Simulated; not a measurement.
# B₂+ (quartet): wave-function methods side by side at distance B1–B2 = 1.479 Å, cc-pVTZ, part 2 of 2

Gaussian basis; cc-pVTZ, core rule «outside noble gas», up to 2 orbitals frozen.

### Step 8. CCSDT(Q) on UHF

in.yaml

```yaml
crystal:
  periodic: [false, false, false]
  atoms:
    - {symbol: B, position_ang: [0.000000, 0.000000, 0.000000]}
    - {symbol: B, position_ang: [0.000000, 0.000000, 1.479000]}
basis:
  gaussian: {orbitals: cc-pVTZ}
total_charge: 1
magnetization: {spin_polarized: true, initial_magnetization: 3}
correlation: {method: ccsdt_q, electrons: outside_noble_gas}
```

Run with:

```sh
dft run in.yaml --threads 1 --pin off --events-out ev --progress --plain --max-ram 2393MiB
```

The log of the run, shortened:

```text
Functional definition: HF
  name "HF"
  cite "Fock, Z. Phys. 61, 126 (1930) doi:10.1007/BF01340294"
  parent pbe
[...]
693 factors; integrals over basis functions are off by at most 1.4e-7 eV
[...]
mean field -1328.78069479 eV, -48.8317898535 hartree, gradient 1.7e-6 eV, S^2 3.753394; 10 other end points of the search recorded, 0 dependent functions left out
determinant -1328.78069479 eV, -48.8317898535 hartree, with singles and doubles -1331.04237582 eV, -48.9149050984 hartree
determinant -1327.75800453 eV, -48.7942066796 hartree, with singles and doubles -1330.78852831 eV, -48.9055763747 hartree
determinant -1328.78069479 eV, -48.8317898535 hartree, with singles and doubles -1331.02571178 eV, -48.9142927062 hartree
determinant -1327.75800453 eV, -48.7942066796 hartree, with singles and doubles -1330.75965476 eV, -48.9045152912 hartree
2 core orbitals not correlated: weight in the atoms' cores, before any rotation towards them, 1.000 or more for the frozen orbitals, at most 0.000 for the correlated occupied ones
reference -1328.78069479 eV, -48.8317898535 hartree; 4, 1 occupied and 54, 57 virtual orbitals, 693 factors
second order -1.73892139 eV of doubles, -0.00000000 eV of singles
cycle   1  -2.07544783 eV  change   -3.4e-1 eV  update   5.1e-2
[...]
cycle  15  -2.33460221 eV  change   -3.3e-7 eV  update   2.4e-7
perturbative correction -0.00176821 eV, -0.0000649807 hartree
Total energy: -1331.11706521 eV, -48.9176498830 hartree
```

It took 22 s on 1 thread of Arm Neoverse V1, shared host; peak memory 0.35 GiB.

From the report: ⟨S²⟩ of the determinant 3.753 (pure quartet: 3.75); correlation -2.3364 eV; T1 0.015; largest double amplitude 0.08.

### Step 9. CASSCF and MRCISD+Q, 5 electrons in 5 orbitals

in.yaml

```yaml
crystal:
  periodic: [false, false, false]
  atoms:
    - {symbol: B, position_ang: [0.000000, 0.000000, 0.000000]}
    - {symbol: B, position_ang: [0.000000, 0.000000, 1.479000]}
basis:
  gaussian: {orbitals: cc-pVTZ}
total_charge: 1
magnetization: {spin_polarized: false, initial_magnetization: 3}
correlation: {method: fic_mrcisd_q, electrons: outside_noble_gas, active_space: {window: {electrons: 5, orbitals: 5}}}
```

Same command.

The log of the run, shortened:

```text
Functional definition: HF
  name "HF"
  cite "Fock, Z. Phys. 61, 126 (1930) doi:10.1007/BF01340294"
  parent pbe
[...]
360 factors; integrals over basis functions are off by at most 8.8e-4 eV
[...]
mean field -1328.73484957 eV, -48.8301050728 hartree, gradient 3.7e-7 eV, S^2 3.750000; 9 other end points of the search recorded, 0 dependent functions left out
reference -1328.73484957 eV, -48.8301050728 hartree; 6, 3 occupied and 54, 57 virtual orbitals, 360 factors
state -1329.10465848 eV, -48.8436952998 hartree
contracted CI cycle   1: correlation 0.00000000 eV, 0.0000000000 hartree, residual 1.09e1 eV
contracted CI cycle   2: correlation -1.78648222 eV, -0.0656520108 hartree, residual 2.35e0 eV
contracted CI cycle   3: correlation -1.87996947 eV, -0.0690876039 hartree, residual 6.50e-1 eV
contracted CI cycle   4: correlation -1.88750017 eV, -0.0693643518 hartree, residual 2.00e-1 eV
[...]
contracted CI cycle   5: correlation -2.03188299 eV, -0.0746703227 hartree, residual 1.12e-1 eV
contracted CI cycle   6: correlation -2.03209374 eV, -0.0746780674 hartree, residual 3.87e-2 eV
contracted CI cycle   7: correlation -2.03212338 eV, -0.0746791568 hartree, residual 1.66e-2 eV
contracted CI cycle   8: correlation -2.03213063 eV, -0.0746794234 hartree, residual 9.49e-3 eV
contracted CI cycle   9: correlation -2.03213242 eV, -0.0746794889 hartree, residual 3.62e-3 eV
contracted CI cycle  10: correlation -2.03213265 eV, -0.0746794975 hartree, residual 1.23e-3 eV
contracted CI cycle  11: correlation -2.03213268 eV, -0.0746794985 hartree, residual 4.48e-4 eV
state -1328.98481960 eV, -48.8392913020 hartree; corrected -1331.11208504 eV, -48.9174668649 hartree
state -1328.98481960 eV, -48.8392913020 hartree; corrected -1331.11208504 eV, -48.9174668649 hartree
WARN: the results are in doubt because another end's mean lies 0.120 eV lower, and its corrected mean 0.038 eV higher
Total energy: -1331.11208504 eV, -48.9174668649 hartree
In doubt: another end's mean lies 0.120 eV lower, and its corrected mean 0.038 eV higher
```

Run time: 2.8 s. Hardware: 1 thread of Arm Neoverse V1, shared host.

From the report: 12 determinants; active occupations 1.99, 1.00, 1.00, 1.00, 0.01. Mind the lines of doubt at the end of the log.

### Step 10. CASSCF and NEVPT2, 5 electrons in 5 orbitals

in.yaml, as its differences from that of step 9:

```diff
@@ -9,2 +9,2 @@
 magnetization: {spin_polarized: false, initial_magnetization: 3}
-correlation: {method: fic_mrcisd_q, electrons: outside_noble_gas, active_space: {window: {electrons: 5, orbitals: 5}}}
+correlation: {method: sc_nevpt2, electrons: outside_noble_gas, active_space: {window: {electrons: 5, orbitals: 5}}}
```

The command is unchanged.

The log of the run, shortened:

```text
Functional definition: HF
  name "HF"
  cite "Fock, Z. Phys. 61, 126 (1930) doi:10.1007/BF01340294"
  parent pbe
[...]
360 factors; integrals over basis functions are off by at most 8.8e-4 eV
[...]
mean field -1328.73484957 eV, -48.8301050728 hartree, gradient 3.7e-7 eV, S^2 3.750000; 9 other end points of the search recorded, 0 dependent functions left out
reference -1328.73484957 eV, -48.8301050728 hartree; 6, 3 occupied and 54, 57 virtual orbitals, 360 factors
state -1329.10465848 eV, -48.8436952998 hartree
state -1329.10465848 eV, -48.8436952998 hartree; corrected -1330.48399708 eV, -48.8943850583 hartree
state -1328.98481960 eV, -48.8392913020 hartree
state -1328.98481960 eV, -48.8392913020 hartree; corrected -1330.43946111 eV, -48.8927483916 hartree
state -1329.10465848 eV, -48.8436952998 hartree; corrected -1330.48399708 eV, -48.8943850583 hartree
[...]
Total energy: -1330.48399708 eV, -48.8943850583 hartree
```

It took 1.8 s on 1 thread of Arm Neoverse V1, shared host.

From the report: 8 determinants; active occupations 1.97, 1.00, 1.00, 1.00, 0.03.

### Step 11. CASSCF and MRCISD+Q, 5 electrons in 8 orbitals

in.yaml, as its differences from that of step 10:

```diff
@@ -9,2 +9,2 @@
 magnetization: {spin_polarized: false, initial_magnetization: 3}
-correlation: {method: sc_nevpt2, electrons: outside_noble_gas, active_space: {window: {electrons: 5, orbitals: 5}}}
+correlation: {method: fic_mrcisd_q, electrons: outside_noble_gas, active_space: {window: {electrons: 5, orbitals: 8}, shells: [{species: B, l: s, shell: 2}, {species: B, l: p, shell: 2}]}}
```

Same command.

The log of the run, shortened:

```text
Functional definition: HF
  name "HF"
  cite "Fock, Z. Phys. 61, 126 (1930) doi:10.1007/BF01340294"
  parent pbe
[...]
693 factors; integrals over basis functions are off by at most 1.4e-7 eV
[...]
mean field -1328.73485945 eV, -48.8301054360 hartree, gradient 4.4e-7 eV, S^2 3.750000; 10 other end points of the search recorded, 0 dependent functions left out
reference -1328.73485945 eV, -48.8301054360 hartree; 6, 3 occupied and 54, 57 virtual orbitals, 693 factors
state -1329.87330080 eV, -48.8719423838 hartree
contracted CI cycle   1: correlation 0.00000000 eV, 0.0000000000 hartree, residual 9.10e0 eV
contracted CI cycle   2: correlation -1.15380820 eV, -0.0424016693 hartree, residual 1.87e0 eV
contracted CI cycle   3: correlation -1.19812949 eV, -0.0440304467 hartree, residual 3.84e-1 eV
contracted CI cycle   4: correlation -1.20013335 eV, -0.0441040871 hartree, residual 9.07e-2 eV
contracted CI cycle   5: correlation -1.20024344 eV, -0.0441081329 hartree, residual 2.21e-2 eV
contracted CI cycle   6: correlation -1.20024994 eV, -0.0441083719 hartree, residual 5.66e-3 eV
contracted CI cycle   7: correlation -1.20025040 eV, -0.0441083886 hartree, residual 1.65e-3 eV
contracted CI cycle   8: correlation -1.20025044 eV, -0.0441083900 hartree, residual 4.61e-4 eV
state -1329.87330080 eV, -48.8719423838 hartree; corrected -1331.10154881 eV, -48.9170796657 hartree
Total energy: -1331.10154881 eV, -48.9170796657 hartree
Checks for a lower state left out: starts, orbital_swaps
```

Wall time 2.8 s (1 thread of Arm Neoverse V1, shared host).

From the report: 70 determinants; active occupations 1.95, 1.00, 1.00, 0.99, 0.03, 0.02, 0.01, 0.01.

### Step 12. CASSCF and NEVPT2, 5 electrons in 8 orbitals

in.yaml

```yaml
crystal:
  periodic: [false, false, false]
  atoms:
    - {symbol: B, position_ang: [0.000000, 0.000000, 0.000000]}
    - {symbol: B, position_ang: [0.000000, 0.000000, 1.479000]}
basis:
  gaussian: {orbitals: cc-pVTZ}
total_charge: 1
magnetization: {spin_polarized: false, initial_magnetization: 3}
correlation: {method: sc_nevpt2, electrons: outside_noble_gas, active_space: {window: {electrons: 5, orbitals: 8}, shells: [{species: B, l: s, shell: 2}, {species: B, l: p, shell: 2}]}}
```

Launched as before.

The log of the run, shortened:

```text
Functional definition: HF
  name "HF"
  cite "Fock, Z. Phys. 61, 126 (1930) doi:10.1007/BF01340294"
  parent pbe
[...]
693 factors; integrals over basis functions are off by at most 1.4e-7 eV
[...]
mean field -1328.73485945 eV, -48.8301054360 hartree, gradient 4.4e-7 eV, S^2 3.750000; 10 other end points of the search recorded, 0 dependent functions left out
reference -1328.73485945 eV, -48.8301054360 hartree; 6, 3 occupied and 54, 57 virtual orbitals, 693 factors
state -1329.87330080 eV, -48.8719423838 hartree
state -1329.87330080 eV, -48.8719423838 hartree; corrected -1330.80522666 eV, -48.9061900276 hartree
Total energy: -1330.80522666 eV, -48.9061900276 hartree
Checks for a lower state left out: starts, orbital_swaps
```

Wall time 1.2 s (1 thread of Arm Neoverse V1, shared host).

From the report: 70 determinants; active occupations 1.95, 1.00, 1.00, 0.99, 0.03, 0.02, 0.01, 0.01.

### Step 13. Full CI

in.yaml

```yaml
crystal:
  periodic: [false, false, false]
  atoms:
    - {symbol: B, position_ang: [0.000000, 0.000000, 0.000000]}
    - {symbol: B, position_ang: [0.000000, 0.000000, 1.479000]}
basis:
  gaussian: {orbitals: cc-pVTZ}
total_charge: 1
magnetization: {spin_polarized: false, initial_magnetization: 3}
correlation: {method: fci, electrons: outside_noble_gas}
```

The command is unchanged.

The log of the run, shortened:

```text
Functional definition: HF
  name "HF"
  cite "Fock, Z. Phys. 61, 126 (1930) doi:10.1007/BF01340294"
  parent pbe
[...]
693 factors; integrals over basis functions are off by at most 1.4e-7 eV
[...]
mean field -1328.73485945 eV, -48.8301054360 hartree, gradient 4.4e-7 eV, S^2 3.750000; 10 other end points of the search recorded, 0 dependent functions left out
[...]
determinant -1328.73485945 eV, -48.8301054360 hartree, with singles and doubles -1331.04317290 eV, -48.9149343905 hartree
determinant -1327.36494938 eV, -48.7797621694 hartree, with singles and doubles -1330.80633574 eV, -48.9062307855 hartree
determinant -1328.73485945 eV, -48.8301054360 hartree, with singles and doubles -1331.02328068 eV, -48.9142033652 hartree
determinant -1327.36494938 eV, -48.7797621694 hartree, with singles and doubles -1330.74326695 eV, -48.9039130503 hartree
determinant -1328.73485945 eV, -48.8301054360 hartree, with singles and doubles -1331.02347524 eV, -48.9142105148 hartree
determinant -1327.36494938 eV, -48.7797621694 hartree, with singles and doubles -1330.74328573 eV, -48.9039137402 hartree
2 core orbitals not correlated: weight in the atoms' cores, before any rotation towards them, 1.000 or more for the frozen orbitals, at most 0.000 for the correlated occupied ones
reference -1328.73485945 eV, -48.8301054360 hartree; 4, 1 occupied and 54, 57 virtual orbitals, 693 factors
state -1331.11655021 eV, -48.9176309569 hartree
Total energy: -1331.11655021 eV, -48.9176309569 hartree
```

Wall time 4.7 min (1 thread of Arm Neoverse V1, shared host); peak memory 0.66 GiB.

From the report: 3,075,870 determinants, symmetry B2g.

### Step 14. How many determinants matter

Natural occupations of the FCI state about the gap (report; correlated orbitals 1 to 10): 1.932, 0.990, 0.990, 0.983, 0.030, 0.022, 0.012, 0.009, 0.007, 0.005. The count of effectively unpaired electrons, Σ n²(2 − n)², is 3.02; a single determinant of this spin has 3.

### Step 15. The ladder

The yardstick is full CI for this spin, exact in this basis with these frozen cores. Rows without a time are mean-field rows or come out of runs for another level: lower rungs of the coupled-cluster runs, CASSCF and MRCISD of the multireference runs, or the Hartree-Fock search. The times of RCCSD(T), UCCSD(T) include forces.

```csv
method,energy from the lowest ROHF (meV),from FCI (meV),time
ROHF,0.0,+2381.7,
UHF,-45.8,+2335.9,
RMP2,-1782.2,+599.5,
UMP2,-1784.8,+596.9,
CISD,-2284.6,+97.1,2.5 s
RCCSD,-2288.8,+92.9,
UCCSD,-2290.9,+90.8,
RCCSD(T),-2360.0,+21.7,6 s
UCCSD(T),-2360.8,+20.9,5.5 s
BCCD(T),-2360.1,+21.6,3.9 s
RCCSDT,-2379.6,+2.1,
UCCSDT,-2380.4,+1.3,
RCCSDT(Q),-2381.4,+0.3,23 s
UCCSDT(Q),-2382.2,-0.5,22 s
CASSCF pair,-369.8,+2011.9,
NEVPT2 pair,-1749.1,+632.6,1.8 s
CASSCF valence,-1138.5,+1243.2,
NEVPT2 valence,-2070.4,+311.3,1.2 s
MRCISD valence,-2338.7,+43.0,
MRCISD+Q valence,-2366.7,+15.0,2.8 s
FCI,-2381.7,0,4.7 min
```

Among the levels timed on like hardware and quicker than the yardstick, those that no quicker one beats, quickest first: NEVPT2 valence (1.2 s, +311.3 meV); CISD (2.5 s, +97.1 meV); MRCISD+Q valence (2.8 s, +15.0 meV); UCCSDT(Q) (22 s, -0.5 meV); RCCSDT(Q) (23 s, +0.3 meV).

Not comparable, so not listed: CASSCF and MRCISD+Q, 5 electrons in 5 orbitals (they don't share determinant, frozen orbitals or solution with the rows shown, or repeat one).

### Step 16. What came out

What follows sums up all 2 parts.

| quantity | value |
| --- | --- |
| FCI from the ROHF energy | -2.3817 eV |
| RMP2 from FCI | +599.5 meV |
| UMP2 from FCI | +596.9 meV |
| RCCSD from FCI | +92.9 meV |
| RCCSD(T) from FCI | +21.7 meV |
| UCCSD(T) from FCI | +20.9 meV |
| RCCSDT(Q) from FCI | +0.3 meV |
| UCCSDT(Q) from FCI | -0.5 meV |
| NEVPT2 pair from FCI | +632.6 meV |
| NEVPT2 valence from FCI | +311.3 meV |
| MRCISD+Q valence from FCI | +15.0 meV |
| levels within 1 kcal/mol (43 meV) | RCCSD(T), UCCSD(T), BCCD(T), RCCSDT, UCCSDT, RCCSDT(Q), UCCSDT(Q), MRCISD valence, MRCISD+Q valence |
| T1 diagnostic | 0.019 |
| effectively unpaired electrons | 3.02 |

What this shows: RCCSD(T) misses by +21.7 meV, 0.9 % of the correlation energy. One determinant dominates. Of the multireference levels listed MRCISD+Q valence comes nearest in total energy (+15.0 meV), which doesn't show that its space is the better one. These misses are within one basis, not against nature; the frozen cores of restricted and unrestricted runs differ, which can shift their rows.

Levels on UHF freeze UHF's core orbitals, full CI those of ROHF, so the U rows can settle a little off it for that reason alone.

With open shells the CI space here admits some higher excitations, so it is larger than plain CISD.

RCCSDT(Q) reaches 0.3 meV from the reference in 23 s, where FCI took 4.7 min; the quickest level in the cost chart, NEVPT2 valence, takes 1.2 s and misses by 311.3 meV.
